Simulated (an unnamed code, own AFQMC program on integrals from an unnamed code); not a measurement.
# CHAl (singlet): AFQMC on the coupled-cluster ladder at scale of all distances = 2.369, 6-31G, part 3 of 3

unnamed code, Gaussian basis, and an in-house AFQMC program on its integrals; all values are calculated; 6-31G, frozen cores. Earlier steps stand in the parts before.

### Step 19. CCSDTQ on UHF

The input, in.yaml:

```yaml
crystal:
  periodic: [false, false, false]
  atoms:
    - {symbol: Al, position_ang: [0.000000, 0.000000, 0.262499]}
    - {symbol: C, position_ang: [0.000000, 0.000000, -4.294341]}
    - {symbol: H, position_ang: [0.000000, 0.000000, 4.031841]}
basis:
  gaussian: {orbitals: 6-31G}
magnetization: {spin_polarized: true, initial_magnetization: 0}
correlation: {method: ccsdtq, electrons: outside_noble_gas}
```

On the command line:

```bash
$ dft run in.yaml --threads 1 --pin off --events-out ev --progress --plain --max-ram 15360MiB --backend cuda --devices 0, --max-vram 18GiB
```

What it wrote:

```text
Functional definition: HF
  name "HF"
  cite "Fock, Z. Phys. 61, 126 (1930) doi:10.1007/BF01340294"
  parent pbe
  exchange = exact_x
  correlation = 0
481 factors; integrals over basis functions are off by at most 9.0e-8 eV
mean field evaluation 1: about -7613.5600 eV, gradient 9.7e0 eV
mean field evaluation 2: about -7613.5599 eV, gradient 9.7e0 eV
mean field evaluation 4: about -7615.8368 eV, gradient 1.1e0 eV
mean field evaluation 8: about -7615.8592 eV, gradient 2.5e-3 eV
mean field evaluation 16: about -7616.1270 eV, gradient 1.7e0 eV
mean field evaluation 32: about -7619.2202 eV, gradient 1.3e-2 eV
mean field evaluation 64: about -7619.2121 eV, gradient 1.0e-1 eV
mean field evaluation 96: about -7619.2202 eV, gradient 9.5e-5 eV
mean field evaluation 128: about -7620.0359 eV, gradient 1.7e-8 eV
mean field evaluation 160: about -7615.7505 eV, gradient 1.5e1 eV
mean field evaluation 192: about -7620.0292 eV, gradient 8.5e-4 eV
mean field evaluation 224: about -7620.0083 eV, gradient 9.7e-2 eV
mean field evaluation 256: about -7620.0415 eV, gradient 2.9e-1 eV
mean field evaluation 288: about -7620.0343 eV, gradient 1.9e-1 eV
mean field evaluation 320: about -7620.0345 eV, gradient 1.5e-1 eV
mean field evaluation 352: about -7619.1937 eV, gradient 2.5e-2 eV
mean field evaluation 384: about -7620.0086 eV, gradient 2.9e-6 eV
mean field evaluation 416: about -7619.1983 eV, gradient 2.3e-4 eV
mean field evaluation 448: about -7620.0354 eV, gradient 4.0e-2 eV
mean field evaluation 480: about -7619.1601 eV, gradient 4.5e-1 eV
mean field evaluation 512: about -7619.1983 eV, gradient 4.4e-2 eV
mean field evaluation 544: about -7620.0289 eV, gradient 1.5e-1 eV
mean field evaluation 576: about -7619.8644 eV, gradient 2.9e0 eV
mean field evaluation 608: about -7619.9400 eV, gradient 1.0e0 eV
mean field evaluation 640: about -7619.1455 eV, gradient 1.2e0 eV
mean field evaluation 672: about -7619.1613 eV, gradient 5.5e-3 eV
mean field evaluation 704: about -7619.1971 eV, gradient 2.7e-1 eV
mean field evaluation 736: about -7619.1961 eV, gradient 2.6e-2 eV
mean field evaluation 768: about -7619.1962 eV, gradient 1.0e-2 eV
mean field evaluation 800: about -7619.1736 eV, gradient 3.3e-1 eV
mean field evaluation 832: about -7619.1616 eV, gradient 2.8e-1 eV
mean field evaluation 864: about -7617.6384 eV, gradient 1.3e-3 eV
mean field evaluation 896: about -7617.5702 eV, gradient 2.4e-4 eV
mean field evaluation 928: about -7615.1687 eV, gradient 3.1e0 eV
mean field evaluation 960: about -7619.8810 eV, gradient 3.1e0 eV
mean field evaluation 992: about -7620.0292 eV, gradient 4.1e-4 eV
mean field evaluation 1024: about -7619.1613 eV, gradient 3.8e-3 eV
mean field evaluation 1056: about -7619.1633 eV, gradient 5.4e-3 eV
mean field evaluation 1088: about -7619.1874 eV, gradient 6.5e-3 eV
mean field evaluation 1120: about -7619.1962 eV, gradient 6.3e-3 eV
mean field evaluation 1152: about -7619.1914 eV, gradient 5.9e-3 eV
mean field evaluation 1184: about -7619.1735 eV, gradient 4.6e-3 eV
mean field evaluation 1216: about -7620.0434 eV, gradient 7.5e-2 eV
mean field evaluation 1248: about -7620.0086 eV, gradient 2.2e-3 eV
mean field evaluation 1280: about -7620.0359 eV, gradient 1.8e-3 eV
mean field evaluation 1312: about -7619.1613 eV, gradient 8.4e-3 eV
mean field evaluation 1344: about -7619.2199 eV, gradient 1.0e-1 eV
mean field evaluation 1376: about -7619.1873 eV, gradient 2.0e-2 eV
mean field evaluation 1408: about -7619.2488 eV, gradient 6.9e-3 eV
mean field evaluation 1440: about -7619.1767 eV, gradient 6.7e-2 eV
mean field evaluation 1472: about -7619.1914 eV, gradient 3.6e-4 eV
mean field evaluation 1504: about -7617.6384 eV, gradient 2.0e-2 eV
mean field evaluation 1536: about -7617.5527 eV, gradient 2.2e-1 eV
mean field evaluation 1568: about -7617.5392 eV, gradient 1.2e0 eV
mean field evaluation 1600: about -7615.1373 eV, gradient 1.1e0 eV
mean field evaluation 1632: about -7620.0291 eV, gradient 2.5e-2 eV
mean field evaluation 1664: about -7619.9497 eV, gradient 1.4e-2 eV
mean field evaluation 1696: about -7619.1959 eV, gradient 1.0e-1 eV
mean field evaluation 1728: about -7619.1962 eV, gradient 1.7e-3 eV
mean field evaluation 1760: about -7619.1667 eV, gradient 2.7e-1 eV
mean field evaluation 1792: about -7619.1613 eV, gradient 7.1e-4 eV
mean field evaluation 1824: about -7619.1633 eV, gradient 8.2e-3 eV
mean field evaluation 1856: about -7619.2484 eV, gradient 2.9e-1 eV
mean field evaluation 1888: about -7619.2202 eV, gradient 3.2e-4 eV
mean field evaluation 1920: about -7617.5538 eV, gradient 2.9e-2 eV
mean field evaluation 1952: about -7617.5446 eV, gradient 8.3e-1 eV
mean field evaluation 1984: about -7617.5539 eV, gradient 3.2e-3 eV
mean field evaluation 2016: about -7615.4425 eV, gradient 2.0e0 eV
mean field evaluation 2048: about -7619.9151 eV, gradient 9.1e-4 eV
mean field evaluation 2080: about -7620.0292 eV, gradient 1.1e-3 eV
mean field evaluation 2112: about -7620.0086 eV, gradient 9.2e-4 eV
mean field evaluation 2144: about -7619.1961 eV, gradient 2.6e-2 eV
mean field evaluation 2176: about -7619.2488 eV, gradient 1.6e-2 eV
mean field evaluation 2208: about -7619.1633 eV, gradient 6.7e-4 eV
mean field evaluation 2240: about -7617.5367 eV, gradient 6.0e-1 eV
mean field evaluation 2272: about -7617.6511 eV, gradient 3.5e-4 eV
mean field evaluation 2304: about -7617.3760 eV, gradient 3.0e0 eV
mean field evaluation 2336: about -7617.6617 eV, gradient 5.3e-1 eV
mean field evaluation 2368: about -7620.0292 eV, gradient 3.2e-3 eV
mean field evaluation 2400: about -7620.0086 eV, gradient 1.8e-2 eV
mean field evaluation 2432: about -7620.0358 eV, gradient 1.1e-2 eV
mean field evaluation 2464: about -7619.1633 eV, gradient 2.1e-2 eV
mean field evaluation 2496: about -7619.1874 eV, gradient 1.9e-4 eV
mean field evaluation 2528: about -7619.2201 eV, gradient 3.1e-2 eV
mean field evaluation 2560: about -7619.1959 eV, gradient 1.2e-1 eV
mean field evaluation 2592: about -7619.2402 eV, gradient 8.9e-2 eV
mean field evaluation 2624: about -7619.1914 eV, gradient 6.8e-4 eV
mean field evaluation 2656: about -7619.1736 eV, gradient 9.0e-3 eV
mean field evaluation 2688: about -7617.6511 eV, gradient 4.1e-2 eV
mean field evaluation 2720: about -7617.5471 eV, gradient 3.6e-1 eV
mean field evaluation 2752: about -7615.2987 eV, gradient 2.8e0 eV
mean field evaluation 2784: about -7619.9497 eV, gradient 1.4e-6 eV
mean field evaluation 2816: about -7617.5539 eV, gradient 1.6e-4 eV
mean field -7620.03586104 eV, -280.0311528473 hartree, gradient 1.2e-8 eV, S^2 2.002588; 47 other end points of the search recorded, 0 dependent functions left out
determinant -7620.03586104 eV, -280.0311528473 hartree, with singles and doubles -7621.84838004 eV, -280.0977616922 hartree
determinant -7620.03584561 eV, -280.0311522802 hartree, with singles and doubles -7621.84836464 eV, -280.0977611262 hartree
determinant -7620.02919860 eV, -280.0309080072 hartree, with singles and doubles -7621.84154913 eV, -280.0975106608 hartree
determinant -7620.00861544 eV, -280.0301515901 hartree, with singles and doubles -7621.81848945 eV, -280.0966632330 hartree
determinant -7619.94968170 eV, -280.0279858151 hartree, with singles and doubles -7621.76359708 eV, -280.0946459757 hartree
determinant -7619.91511431 eV, -280.0267154870 hartree, with singles and doubles -7621.73074500 eV, -280.0934386841 hartree
determinant -7619.24880398 eV, -280.0022290340 hartree, with singles and doubles -7621.46640803 eV, -280.0837244795 hartree
determinant -7619.22017668 eV, -280.0011770001 hartree, with singles and doubles -7621.55616976 eV, -280.0870231622 hartree
determinant -7619.19830764 eV, -280.0003733276 hartree, with singles and doubles -7621.64029561 eV, -280.0901147305 hartree
determinant -7619.19617037 eV, -280.0002947844 hartree, with singles and doubles -7621.71817267 eV, -280.0929766596 hartree
determinant -7619.19136947 eV, -280.0001183547 hartree, with singles and doubles -7621.67311401 eV, -280.0913207842 hartree
determinant -7619.18737859 eV, -279.9999716926 hartree, with singles and doubles -7621.73798424 eV, -280.0937047214 hartree
determinant -7619.17354916 eV, -279.9994634704 hartree, with singles and doubles -7621.53944974 eV, -280.0864087128 hartree
determinant -7619.16333897 eV, -279.9990882526 hartree, with singles and doubles -7621.60888313 eV, -280.0889603431 hartree
determinant -7619.16134709 eV, -279.9990150523 hartree, with singles and doubles -7621.65042426 eV, -280.0904869512 hartree
determinant -7619.16133657 eV, -279.9990146660 hartree, with singles and doubles -7621.65027866 eV, -280.0904816008 hartree
determinant -7617.65113338 eV, -279.9435157223 hartree, with singles and doubles -7620.17093883 eV, -280.0361168648 hartree
determinant -7617.63842995 eV, -279.9430488800 hartree, with singles and doubles -7620.14491444 eV, -280.0351604858 hartree
determinant -7617.57020700 eV, -279.9405417326 hartree, with singles and doubles -7620.08399120 eV, -280.0329215980 hartree
determinant -7617.56256868 eV, -279.9402610295 hartree, with singles and doubles -7620.10258783 eV, -280.0336050117 hartree
determinant -7617.55386489 eV, -279.9399411713 hartree, with singles and doubles -7620.07038940 eV, -280.0324217413 hartree
determinant -7617.10365260 eV, -279.9233961749 hartree, with singles and doubles -7620.56031906 eV, -280.0504263243 hartree
determinant -7615.85920474 eV, -279.8776635595 hartree, with singles and doubles -7619.87112129 eV, -280.0250987733 hartree
determinant -7620.03586104 eV, -280.0311528473 hartree, with singles and doubles -7621.84850322 eV, -280.0977662187 hartree
determinant -7620.03584561 eV, -280.0311522802 hartree, with singles and doubles -7621.84850972 eV, -280.0977664577 hartree
determinant -7620.02919860 eV, -280.0309080072 hartree, with singles and doubles -7621.84155565 eV, -280.0975109006 hartree
determinant -7620.00861544 eV, -280.0301515901 hartree, with singles and doubles -7621.81830375 eV, -280.0966564087 hartree
determinant -7619.94968170 eV, -280.0279858151 hartree, with singles and doubles -7621.76389169 eV, -280.0946568024 hartree
determinant -7619.91511431 eV, -280.0267154870 hartree, with singles and doubles -7621.73602136 eV, -280.0936325867 hartree
determinant -7619.24880398 eV, -280.0022290340 hartree, with singles and doubles -7621.87422654 eV, -280.0987115333 hartree
determinant -7619.22017668 eV, -280.0011770001 hartree, with singles and doubles -7621.82056282 eV, -280.0967394280 hartree
determinant -7619.19830764 eV, -280.0003733276 hartree, with singles and doubles -7621.69247486 eV, -280.0920322825 hartree
determinant -7619.19617037 eV, -280.0002947844 hartree, with singles and doubles -7621.69182140 eV, -280.0920082680 hartree
determinant -7619.19136947 eV, -280.0001183547 hartree, with singles and doubles -7621.68413606 eV, -280.0917258371 hartree
determinant -7619.18737859 eV, -279.9999716926 hartree, with singles and doubles -7621.68277862 eV, -280.0916759520 hartree
determinant -7619.17354916 eV, -279.9994634704 hartree, with singles and doubles -7621.83718779 eV, -280.0973503845 hartree
determinant -7619.16333897 eV, -279.9990882526 hartree, with singles and doubles -7621.66300846 eV, -280.0909494120 hartree
determinant -7619.16134709 eV, -279.9990150523 hartree, with no singles and doubles
determinant -7619.16133657 eV, -279.9990146660 hartree, with singles and doubles -7621.66222641 eV, -280.0909206725 hartree
determinant -7617.65113338 eV, -279.9435157223 hartree, with singles and doubles -7620.30126463 eV, -280.0409062495 hartree
determinant -7617.63842995 eV, -279.9430488800 hartree, with no singles and doubles
determinant -7617.57020700 eV, -279.9405417326 hartree, with no singles and doubles
determinant -7617.56256868 eV, -279.9402610295 hartree, with singles and doubles -7620.24186616 eV, -280.0387233959 hartree
determinant -7617.55386489 eV, -279.9399411713 hartree, with no singles and doubles
determinant -7617.10365260 eV, -279.9233961749 hartree, with singles and doubles -7621.83643879 eV, -280.0973228592 hartree
determinant -7615.85920474 eV, -279.8776635595 hartree, with singles and doubles -7620.23003516 eV, -280.0382886148 hartree
6 core orbitals not correlated: weight in the atoms' cores, before any rotation towards them, 1.000 or more for the frozen orbitals, at most 0.000 for the correlated occupied ones
[... 1 line left out ...]
second order -1.10559528 eV of doubles, -0.00000000 eV of singles
[... 318 lines left out ...]
the amplitudes didn't converge, or were refused; trying again from the screening CCSD amplitudes
[... 318 lines left out ...]
Error: not converged in 300 cycles: update norm 2.045e-3, energy change 5.129e-6 eV, smallest ratio of the change in the update to the step in singles and doubles: 1.4e-3
```

Run time: 94 s. Hardware: 1 × NVIDIA H100 80GB HBM3 with 1 thread of AMD EPYC 7R13 (Zen 3), shared host; peak host memory 1.5 GiB.

The run did not converge; it gives no energy for the table.

### Step 20. Phaseless AFQMC, CISD trial on UHF

It reads the integrals that the CCSD(T) run on this determinant wrote.

On the command line:

```bash
$ afqmc ham --method phaseless --trial cisd --walkers 4000 --populations 20 --least-time 60 --time-step 0.005 --steps-per-block 50 --equilibration-blocks 40 --max-blocks 4000 --target-error 0.00034 --factor-cut 1e-05 --start spin_pure --seed 4949 --release-times 0.24,0.51,0.99,1.62,2.4 --release-step 0.03 --release-every 3 --taylor-order 6
```

What it wrote:

```text
orbitals 18  electrons 4 4  factors 83 of 298
reference energy -280.03115034 Eh
CCSD correlation -0.06661342 Eh in 29 cycles, weight of the determinant in the CISD state 0.9232
energy of the start -280.097815 Eh
 block  time / (1/Eh)  mean weight  energy / Eh
     1     0.250  0.9999  -280.097431
     2     0.500  0.9999  -280.097358
     3     0.750  0.9999  -280.097387
     4     1.000  1.0001  -280.097489
     5     1.250  0.9999  -280.097604
     6     1.500  1.0000  -280.097676
     7     1.750  1.0000  -280.097748
     8     2.000  0.9999  -280.097839
     9     2.250  1.0000  -280.097977
    10     2.500  1.0000  -280.098087
    11     2.750  1.0001  -280.097984
    13     3.250  1.0000  -280.098097
    15     3.750  0.9999  -280.098186
    17     4.250  1.0001  -280.098220
    19     4.750  0.9999  -280.098175
    21     5.250  1.0000  -280.098233
    23     5.750  1.0000  -280.098261
    25     6.250  0.9999  -280.098358
    27     6.750  0.9999  -280.098403
    29     7.250  1.0001  -280.098247
    31     7.750  1.0000  -280.098276
    33     8.250  0.9999  -280.098129
    35     8.750  0.9999  -280.098130
    37     9.250  1.0001  -280.098147
    39     9.750  1.0001  -280.098229
    41    10.250  0.9998  -280.098195
    43    10.750  0.9998  -280.098075
    45    11.250  1.0000  -280.098288
    47    11.750  1.0000  -280.098361
    49    12.250  0.9999  -280.098493
    51    12.750  1.0001  -280.098018
    53    13.250  0.9999  -280.098066
    55    13.750  0.9997  -280.098160
    57    14.250  0.9999  -280.098306
    59    14.750  1.0000  -280.098164
    61    15.250  1.0003  -280.098048
    63    15.750  0.9997  -280.098055
    65    16.250  0.9998  -280.098212
    67    16.750  1.0000  -280.098194
    69    17.250  0.9999  -280.098338
    71    17.750  0.9998  -280.098230
    73    18.250  1.0000  -280.098047
    75    18.750  0.9999  -280.098214
    77    19.250  0.9998  -280.098303
    79    19.750  0.9999  -280.098080
    81    20.250  1.0000  -280.098199
    83    20.750  0.9999  -280.098102
    85    21.250  0.9998  -280.098139
    87    21.750  0.9999  -280.098250
    89    22.250  1.0000  -280.097974
error from the spread of 20 populations
released: time / (1/Eh)  energy / Eh  error  mean overlap
  0.24  -280.098122  0.000068  1.0007
  0.51  -280.098187  0.000047  1.0003
  0.99  -280.098530  0.000209  0.9993
  1.62  -280.098298  0.000043  0.9984
  2.40  -280.098230  0.000091  1.0005
energy -280.098205 +/- 0.000049 Eh
```

Energy -7621.8605 ± 0.0013 eV. Caveats: constraint bias not in the error.

### Step 21. Phaseless AFQMC, CISD trial on UHF (settings varied)

It reads the integrals that the CCSD(T) run on this determinant wrote.

On the command line:

```bash
$ afqmc ham --method phaseless --trial cisd --walkers 20 --populations 1 --least-time 40 --time-step 0.005 --steps-per-block 10 --equilibration-blocks 200 --max-blocks 800 --target-error 0.00136 --factor-cut 1e-05 --start spin_pure --seed 3302 --taylor-order 4
```

What it wrote:

```text
orbitals 18  electrons 4 4  factors 83 of 298
reference energy -280.03115034 Eh
CCSD correlation -0.06661342 Eh in 29 cycles, weight of the determinant in the CISD state 0.9232
energy of the start -280.097815 Eh
 block  time / (1/Eh)  mean weight  energy / Eh
     1     0.050  0.9991  -280.097706
     2     0.100  0.9992  -280.097623
     3     0.150  0.9981  -280.097531
     4     0.200  1.0009  -280.097496
     5     0.250  1.0007  -280.097435
     6     0.300  1.0013  -280.097430
     7     0.350  0.9994  -280.097413
     8     0.400  1.0002  -280.097334
     9     0.450  0.9998  -280.097423
    10     0.500  0.9985  -280.097366
    26     1.300  0.9987  -280.097642
    51     2.550  1.0012  -280.098480
    76     3.800  1.0018  -280.098675
   101     5.050  1.0006  -280.098736
   126     6.300  0.9996  -280.098044
   151     7.550  1.0002  -280.098583
   176     8.800  0.9998  -280.097902
   201    10.050  1.0005  -280.100258
   226    11.300  1.0003  -280.099394
   251    12.550  1.0018  -280.097163
   276    13.800  1.0000  -280.099526
   301    15.050  0.9993  -280.099187
   326    16.300  0.9982  -280.097699
   351    17.550  0.9994  -280.099181
   376    18.800  1.0016  -280.101123
   401    20.050  1.0000  -280.098036
   426    21.300  1.0009  -280.096756
   451    22.550  1.0004  -280.099250
   476    23.800  0.9994  -280.096182
   501    25.050  1.0007  -280.098042
   526    26.300  0.9999  -280.099088
   551    27.550  0.9921  -280.093676
   576    28.800  1.0004  -280.106528
   601    30.050  1.0032  -280.099972
   626    31.300  0.9987  -280.099735
   651    32.550  1.0007  -280.100066
   676    33.800  1.0023  -280.097763
   701    35.050  1.0044  -280.097021
   726    36.300  0.9979  -280.098101
   751    37.550  0.9978  -280.095525
   776    38.800  1.0013  -280.093433
   801    40.050  1.0005  -280.095205
   826    41.300  1.0015  -280.099181
   851    42.550  0.9985  -280.096666
   876    43.800  0.9977  -280.093299
   901    45.050  1.0006  -280.097303
   926    46.300  1.0022  -280.097177
   951    47.550  0.9996  -280.098144
   976    48.800  1.0016  -280.090513
blocks merged  error / Eh  count
     1  0.000108  800
     2  0.000143  400
     4  0.000188  200
     8  0.000220  100
    16  0.000259  50
    32  0.000321  25
    64  0.000243  12
energy -280.097733 +/- 0.000321 Eh
```

Hardware: 1 × NVIDIA H100 80GB HBM3 with 2 threads of AMD EPYC 7R13 (Zen 3), shared host.

Energy -7621.8476 ± 0.0087 eV. Caveats: constraint bias not in the error.

### Step 22. AFQMC on the ladder

On the RHF determinant, counted from full CI (exact for this spin and basis):

```csv
level,energy (eV),from full CI (kJ/mol),statistical error (kJ/mol)
HF,-7615.8214,+583.3,
MP2,-7618.2713,+347.0,
CCSD,-7620.2934,+151.9,
CCSD(T),-7620.4175,+139.9,
CCSDT(Q),-7620.4529,+136.5,
full CI,-7621.8672,0.0,
"Phaseless AFQMC, CISD trial, step 0.005, 4000 walkers",-7620.1981,+161.0,0.8
"Phaseless AFQMC, CISD trial, step 0.005, 20 walkers",-7620.1482,+165.9,5.6
```

The full CI on restricted orbitals is not used as the yardstick for these unrestricted rows.

On the UHF determinant, counted from CCSD(T) (a yardstick, not exact):

```csv
level,energy (eV),from CCSD(T) (kJ/mol),statistical error (kJ/mol)
HF,-7620.0358,+176.1,
MP2,-7621.1414,+69.5,
CCSD,-7621.8484,+1.2,
CCSD(T),-7621.8612,0.0,
"Phaseless AFQMC, CISD trial, step 0.005, 4000 walkers",-7621.8605,+0.1,0.1
"Phaseless AFQMC, CISD trial, step 0.005, 20 walkers",-7621.8476,+1.3,0.8
```

The functionals' totals stand on their own zeros and serve differences with other points: PBE -7632.561 eV; r2SCAN -7636.319 eV; PBE0 -7633.382 eV; B3LYP -7638.587 eV; wB97M-V -7636.969 eV; B2PLYP -7633.298 eV.

### Step 23. Summary of results

This closing draws on all 3 parts.

| quantity | value |
| --- | --- |
| CCSD(T) on RHF from full CI | +139.9 kJ/mol |
| Phaseless AFQMC, CISD trial on RHF from full CI | +161.0 ± 0.8 kJ/mol |
| Phaseless AFQMC, CISD trial on UHF from CCSD(T) | +0.1 ± 0.1 kJ/mol |

On RHF the phaseless walk with the CISD trial lies +161.0 kJ/mol from full CI, 190 times its error bar: mostly the bias of the constraint. On UHF the phaseless walk with the CISD trial lies +0.1 kJ/mol from CCSD(T), within three error bars. Error bars are statistical and leave out the constraint, the time step and what remains of the start.
